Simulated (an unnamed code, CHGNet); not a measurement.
Ladder of methods for the lattice parameter a of rock-salt YN

Reference value: 4.877 Å (measured, temperature not stated, no zero-point or thermal correction; as tabulated in Soto et al. (2007), arXiv:cond-mat/0703568).

```tsv
level (code)	value (Å)	difference (%)
CHGNet-r²SCAN	4.897	+0.41
LDA (unnamed code)	4.820	-1.17
BLYP (unnamed code)	4.955	+1.60
PBE (unnamed code)	4.906	+0.59
revPBE (unnamed code)	4.930	+1.09
PBE-D4 (unnamed code)	4.869	-0.16
r²SCAN-D4 (unnamed code)	4.883	+0.12
HSE06-D3(BJ) (unnamed code)	4.833	-0.90
LC-ωPBE (unnamed code)	4.877	0.00
PBE0 (unnamed code)	4.883	+0.12
r²SCAN0 (unnamed code)	4.882	+0.10
Hartree–Fock (unnamed code)	4.961	+1.72
```

The reference's temperature isn't stated, so close values are not ranked against it. Off by more than 1.25 %, or 1.75 % on the side where a correction would as a rule narrow the miss (bounds picked here): Hartree–Fock (+1.72 %), BLYP (+1.60 %).

The measured value isn't corrected to a static lattice, so vibrations enter the comparison. A static lattice is as a rule a little smaller than the measured one.  Cutoffs and k meshes differ between the levels. The unnamed code's density-functional and Hartree–Fock values are scalar-relativistic unless marked +SOC, with PAW data made under PBE.

Machine-learned potentials (CHGNet-r²SCAN) are trained on DFT data: a solid inside that data is no test of them.

Differences are worked out from the printed values.

The unnamed code is a first-principles code.
